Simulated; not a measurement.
# AlHO (singlet): from Hartree-Fock to the top rungs at distance Al1–H3 = 5.280 Å, 6-31G, part 2 of 2

Gaussian basis; 6-31G, core rule «outside noble gas», up to 6 orbitals frozen. The steps go on from the part before.

### Step 11. CASSCF and MRCISD+Q, 2 electrons in 2 orbitals

in.yaml

```yaml
crystal:
  periodic: [false, false, false]
  atoms:
    - {symbol: Al, position_ang: [0.000000, 0.000000, -1.228751]}
    - {symbol: O, position_ang: [0.000000, 0.000000, -2.822499]}
    - {symbol: H, position_ang: [0.000000, 0.000000, 4.051249]}
basis:
  gaussian: {orbitals: 6-31G}
correlation: {method: fic_mrcisd_q, electrons: outside_noble_gas, active_space: {window: {electrons: 2, orbitals: 2}}}
```

Run with:

```
$ dft run in.yaml --threads 1 --pin off --events-out ev --progress --plain --max-ram 2393MiB
```

What it wrote, shortened:

```text
Functional definition: HF
  name "HF"
  cite "Fock, Z. Phys. 61, 126 (1930) doi:10.1007/BF01340294"
  parent pbe
[...]
248 factors; integrals over basis functions are off by at most 3.3e-4 eV
[...]
mean field -8625.51609904 eV, -316.9818700549 hartree, gradient 7.9e-6 eV, S^2 0.000000; 9 other end points of the search recorded, 0 dependent functions left out; unrestricted orbitals would lower it
reference -8625.51609904 eV, -316.9818700549 hartree; 11, 11 occupied and 13, 13 virtual orbitals, 248 factors
state -8630.86380092 eV, -317.1783944742 hartree
contracted CI cycle   1: correlation 0.00000000 eV, 0.0000000000 hartree, residual 1.59e1 eV
contracted CI cycle   2: correlation -3.14407077 eV, -0.1155424695 hartree, residual 2.50e0 eV
contracted CI cycle   3: correlation -3.29165144 eV, -0.1209659592 hartree, residual 9.38e-1 eV
contracted CI cycle   4: correlation -3.30895813 eV, -0.1216019685 hartree, residual 2.22e-1 eV
contracted CI cycle   5: correlation -3.31027797 eV, -0.1216504716 hartree, residual 6.89e-2 eV
contracted CI cycle   6: correlation -3.31038165 eV, -0.1216542816 hartree, residual 2.37e-2 eV
contracted CI cycle   7: correlation -3.31039830 eV, -0.1216548937 hartree, residual 9.87e-3 eV
contracted CI cycle   8: correlation -3.31040179 eV, -0.1216550221 hartree, residual 6.16e-3 eV
contracted CI cycle   9: correlation -3.31040323 eV, -0.1216550747 hartree, residual 3.21e-3 eV
contracted CI cycle  10: correlation -3.31040347 eV, -0.1216550838 hartree, residual 1.13e-3 eV
state -8630.86380092 eV, -317.1783944742 hartree; corrected -8634.42243541 eV, -317.3091718796 hartree
Total energy: -8634.42243541 eV, -317.3091718796 hartree
```

It took 0.88 s on 1 thread of Arm Neoverse V1, shared host.

From the report: 2 determinants; active occupations 1.00, 1.00.

### Step 12. CASSCF and NEVPT2, 2 electrons in 2 orbitals

Edit in.yaml of step 11 so:

```diff
@@ -8,2 +8,2 @@
   gaussian: {orbitals: 6-31G}
-correlation: {method: fic_mrcisd_q, electrons: outside_noble_gas, active_space: {window: {electrons: 2, orbitals: 2}}}
+correlation: {method: sc_nevpt2, electrons: outside_noble_gas, active_space: {window: {electrons: 2, orbitals: 2}}}
```

Same command.

What it wrote, shortened:

```text
Functional definition: HF
  name "HF"
  cite "Fock, Z. Phys. 61, 126 (1930) doi:10.1007/BF01340294"
  parent pbe
[...]
248 factors; integrals over basis functions are off by at most 3.3e-4 eV
[...]
mean field -8625.51609904 eV, -316.9818700549 hartree, gradient 7.9e-6 eV, S^2 0.000000; 9 other end points of the search recorded, 0 dependent functions left out; unrestricted orbitals would lower it
reference -8625.51609904 eV, -316.9818700549 hartree; 11, 11 occupied and 13, 13 virtual orbitals, 248 factors
state -8630.86380092 eV, -317.1783944742 hartree
state -8630.86380092 eV, -317.1783944742 hartree; corrected -8633.88406459 eV, -317.2893871167 hartree
Total energy: -8633.88406459 eV, -317.2893871167 hartree
```

Run time: 0.75 s. Hardware: 1 thread of Arm Neoverse V1, shared host.

From the report: 2 determinants; active occupations 1.00, 1.00.

### Step 13. CASSCF and MRCISD+Q, 10 electrons in 9 orbitals

Edit in.yaml of step 12 so:

```diff
@@ -8,2 +8,2 @@
   gaussian: {orbitals: 6-31G}
-correlation: {method: sc_nevpt2, electrons: outside_noble_gas, active_space: {window: {electrons: 2, orbitals: 2}}}
+correlation: {method: fic_mrcisd_q, electrons: outside_noble_gas, active_space: {window: {electrons: 10, orbitals: 9}, shells: [{species: Al, l: s, shell: 3}, {species: Al, l: p, shell: 3}, {species: H, l: s, shell: 1}, {species: O, l: s, shell: 2}, {species: O, l: p, shell: 2}]}}
```

Launched as before.

What it wrote, shortened:

```text
Functional definition: HF
  name "HF"
  cite "Fock, Z. Phys. 61, 126 (1930) doi:10.1007/BF01340294"
  parent pbe
[...]
435 factors; integrals over basis functions are off by at most 8.5e-8 eV
[...]
mean field -8625.51618702 eV, -316.9818732883 hartree, gradient 7.7e-6 eV, S^2 0.000000; 9 other end points of the search recorded, 0 dependent functions left out; unrestricted orbitals would lower it
reference -8625.51618702 eV, -316.9818732883 hartree; 11, 11 occupied and 13, 13 virtual orbitals, 435 factors
state -8633.88051083 eV, -317.2892565184 hartree
contracted CI cycle   1: correlation 0.00000000 eV, 0.0000000000 hartree, residual 1.10e1 eV
contracted CI cycle   2: correlation -1.47209828 eV, -0.0540986140 hartree, residual 2.59e0 eV
contracted CI cycle   3: correlation -1.56334799 eV, -0.0574519791 hartree, residual 7.83e-1 eV
contracted CI cycle   4: correlation -1.57192247 eV, -0.0577670854 hartree, residual 1.99e-1 eV
contracted CI cycle   5: correlation -1.57246566 eV, -0.0577870472 hartree, residual 5.15e-2 eV
contracted CI cycle   6: correlation -1.57250279 eV, -0.0577884118 hartree, residual 1.69e-2 eV
contracted CI cycle   7: correlation -1.57250689 eV, -0.0577885623 hartree, residual 5.34e-3 eV
contracted CI cycle   8: correlation -1.57250731 eV, -0.0577885776 hartree, residual 1.87e-3 eV
contracted CI cycle   9: correlation -1.57250735 eV, -0.0577885792 hartree, residual 6.01e-4 eV
state -8633.88051083 eV, -317.2892565184 hartree; corrected -8635.49678703 eV, -317.3486535734 hartree
Total energy: -8635.49678703 eV, -317.3486535734 hartree
Checks for a lower state left out: starts, orbital_swaps
```

It took 5.5 s on 1 thread of Arm Neoverse V1, shared host; peak memory 0.32 GiB.

From the report: 4,076 determinants; active occupations 2.00, 1.95, 1.95, 1.95, 1.04, 0.98, 0.05, 0.05, 0.03.

### Step 14. CASSCF and NEVPT2, 10 electrons in 9 orbitals

in.yaml

```yaml
crystal:
  periodic: [false, false, false]
  atoms:
    - {symbol: Al, position_ang: [0.000000, 0.000000, -1.228751]}
    - {symbol: O, position_ang: [0.000000, 0.000000, -2.822499]}
    - {symbol: H, position_ang: [0.000000, 0.000000, 4.051249]}
basis:
  gaussian: {orbitals: 6-31G}
correlation: {method: sc_nevpt2, electrons: outside_noble_gas, active_space: {window: {electrons: 10, orbitals: 9}, shells: [{species: Al, l: s, shell: 3}, {species: Al, l: p, shell: 3}, {species: H, l: s, shell: 1}, {species: O, l: s, shell: 2}, {species: O, l: p, shell: 2}]}}
```

Same command.

What it wrote, shortened:

```text
Functional definition: HF
  name "HF"
  cite "Fock, Z. Phys. 61, 126 (1930) doi:10.1007/BF01340294"
  parent pbe
[...]
435 factors; integrals over basis functions are off by at most 8.5e-8 eV
[...]
mean field -8625.51618702 eV, -316.9818732883 hartree, gradient 7.7e-6 eV, S^2 0.000000; 9 other end points of the search recorded, 0 dependent functions left out; unrestricted orbitals would lower it
reference -8625.51618702 eV, -316.9818732883 hartree; 11, 11 occupied and 13, 13 virtual orbitals, 435 factors
state -8633.88051083 eV, -317.2892565184 hartree
state -8633.88051083 eV, -317.2892565184 hartree; corrected -8635.11505272 eV, -317.3346250963 hartree
Total energy: -8635.11505272 eV, -317.3346250963 hartree
Checks for a lower state left out: starts, orbital_swaps
```

Run time: 3.9 s. Hardware: 1 thread of Arm Neoverse V1, shared host.

From the report: 4,076 determinants; active occupations 2.00, 1.95, 1.95, 1.95, 1.04, 0.98, 0.05, 0.05, 0.03.

### Step 15. Full CI

in.yaml

```yaml
crystal:
  periodic: [false, false, false]
  atoms:
    - {symbol: Al, position_ang: [0.000000, 0.000000, -1.228751]}
    - {symbol: O, position_ang: [0.000000, 0.000000, -2.822499]}
    - {symbol: H, position_ang: [0.000000, 0.000000, 4.051249]}
basis:
  gaussian: {orbitals: 6-31G}
correlation: {method: fci, electrons: outside_noble_gas}
```

The command is unchanged.

What it wrote, shortened:

```text
Functional definition: HF
  name "HF"
  cite "Fock, Z. Phys. 61, 126 (1930) doi:10.1007/BF01340294"
  parent pbe
[...]
435 factors; integrals over basis functions are off by at most 8.5e-8 eV
[...]
mean field -8625.51618702 eV, -316.9818732883 hartree, gradient 7.7e-6 eV, S^2 0.000000; 9 other end points of the search recorded, 0 dependent functions left out; unrestricted orbitals would lower it
determinant -8625.51618702 eV, -316.9818732883 hartree, with singles and doubles -8633.82522137 eV, -317.2872246683 hartree
determinant -8625.16207946 eV, -316.9688600754 hartree, with singles and doubles -8633.70576837 eV, -317.2828348516 hartree
determinant -8625.51618702 eV, -316.9818732883 hartree, with singles and doubles -8634.70129238 eV, -317.3194196841 hartree
determinant -8625.16207946 eV, -316.9688600754 hartree, with singles and doubles -8634.67379720 eV, -317.3184092550 hartree
unrestricted determinant -8630.96545231 eV, -317.1821300938 hartree, S^2 1.1619
6 core orbitals not correlated: weight in the atoms' cores, before any rotation towards them, 1.000 or more for the frozen orbitals, at most 0.000 for the correlated occupied ones
reference -8625.51618702 eV, -316.9818732883 hartree; 5, 5 occupied and 13, 13 virtual orbitals, 435 factors
state -8635.62297163 eV, -317.3532907718 hartree
Total energy: -8635.62297163 eV, -317.3532907718 hartree
```

It took 3 min on 1 thread of Arm Neoverse V1, shared host; peak memory 1.2 GiB.

From the report: 18,367,552 determinants, symmetry A1.

### Step 16. How many determinants matter

Natural occupations of the FCI state about the gap (report; correlated orbitals 1 to 10): 1.986, 1.924, 1.924, 1.907, 1.046, 0.986, 0.077, 0.077, 0.032, 0.013. The count of effectively unpaired electrons, Σ n²(2 − n)², is 2.12; a single determinant of this spin has 0.

### Step 17. All levels against the top one

The yardstick is full CI for this spin, exact in this basis with these frozen cores. Rows without a time come out of other runs: HF, MP2 and CCSD of CCSD(T), CCSDT of CCSDT(Q), CASSCF and MRCISD of the multireference runs.

Differences are taken before rounding.

| method | energy from the lowest RHF (meV) | from FCI (meV) | time |
| --- | --- | --- | --- |
| RHF | 0.0 | +10106.9 |  |
| RMP2 | -9208.1 | +898.7 |  |
| UMP2 | -8886.2 | +1220.6 |  |
| CISD | -7562.8 | +2544.1 | 0.75 s |
| RCCSD | -9185.0 | +921.8 |  |
| UCCSD | -9862.9 | +243.9 |  |
| RCCSD(T) | -10506.1 | -399.2 | 1.3 s |
| UCCSD(T) | -9993.0 | +113.8 | 3.2 s |
| BCCD(T) | -10500.5 | -393.6 | 1.4 s |
| RCCSDT | -10004.6 | +102.3 |  |
| UCCSDT | -10080.5 | +26.3 |  |
| CISDTQ | -9836.4 | +270.5 | 4.4 s |
| RCCSDT(Q) | -10275.6 | -168.8 | 2.8 s |
| UCCSDT(Q) | -10141.8 | -35.0 | 8 s |
| RCCSDTQ | -10110.1 | -3.3 | 21 s |
| CASSCF pair | -5347.7 | +4759.2 |  |
| NEVPT2 pair | -8368.0 | +1738.9 | 0.75 s |
| MRCISD pair | -8658.1 | +1448.8 |  |
| MRCISD+Q pair | -8906.3 | +1200.5 | 0.88 s |
| CASSCF valence | -8364.4 | +1742.5 |  |
| NEVPT2 valence | -9599.0 | +507.9 | 3.9 s |
| MRCISD valence | -9936.9 | +170.0 |  |
| MRCISD+Q valence | -9980.7 | +126.2 | 5.5 s |
| FCI | -10106.9 | 0 | 3 min |

Among the levels timed on like hardware and quicker than the yardstick, those that no quicker one beats, quickest first: NEVPT2 pair (0.75 s, +1738.9 meV); MRCISD+Q pair (0.88 s, +1200.5 meV); RCCSD(T) (1.3 s, -399.2 meV); BCCD(T) (1.4 s, -393.6 meV); RCCSDT(Q) (2.8 s, -168.8 meV); UCCSD(T) (3.2 s, +113.8 meV); UCCSDT(Q) (8 s, -35.0 meV); RCCSDTQ (21 s, -3.3 meV).

Left out of the table: UHF (another determinant or state than the rows shown).

The program flags RCCSD(T), BCCD(T), RCCSDT(Q), RCCSDTQ as in doubt (see the logs), so those rows may rest on another solution; read them beside their warnings.

### Step 18. Summary of results

What follows sums up all 2 parts.

```
                         quantity                       value
         FCI below the RHF energy                 -10.1069 eV
                    RMP2 from FCI                  +898.7 meV
                    UMP2 from FCI                 +1220.6 meV
                   RCCSD from FCI                  +921.8 meV
                RCCSD(T) from FCI                  -399.2 meV
                UCCSD(T) from FCI                  +113.8 meV
               RCCSDT(Q) from FCI                  -168.8 meV
               UCCSDT(Q) from FCI                   -35.0 meV
             NEVPT2 pair from FCI                 +1738.9 meV
           MRCISD+Q pair from FCI                 +1200.5 meV
          NEVPT2 valence from FCI                  +507.9 meV
levels within 1 kcal/mol (43 meV)  UCCSDT, UCCSDT(Q), RCCSDTQ
                    T1 diagnostic                       0.051
   effectively unpaired electrons                        2.12
```

What this shows: RCCSD(T) lands -399.2 meV from the yardstick (4.0 % of the correlation energy). CCSD(T) misses by -399.2 meV on the restricted determinant and by +113.8 meV on the unrestricted one; the two need not hold the same state or core. RCCSD(T), BCCD(T), RCCSDT(Q), UCCSDT(Q), RCCSDTQ fall below full CI: unrestricted runs freeze a spin-polarised core, another one than full CI's, and coupled cluster isn't variational. With 2.1 effectively unpaired electrons against 0 the state is strongly multireference. Of the multireference levels listed MRCISD+Q valence comes nearest in total energy (+126.2 meV), which doesn't show that its space is the better one. Coupled cluster took another determinant than the lowest Hartree-Fock one. These misses are within one basis, not against nature.

RCCSDTQ reaches 3.3 meV from the reference in 21 s, where FCI took 3 min; the quickest level in the cost chart, NEVPT2 pair, takes 0.75 s and misses by 1738.9 meV.
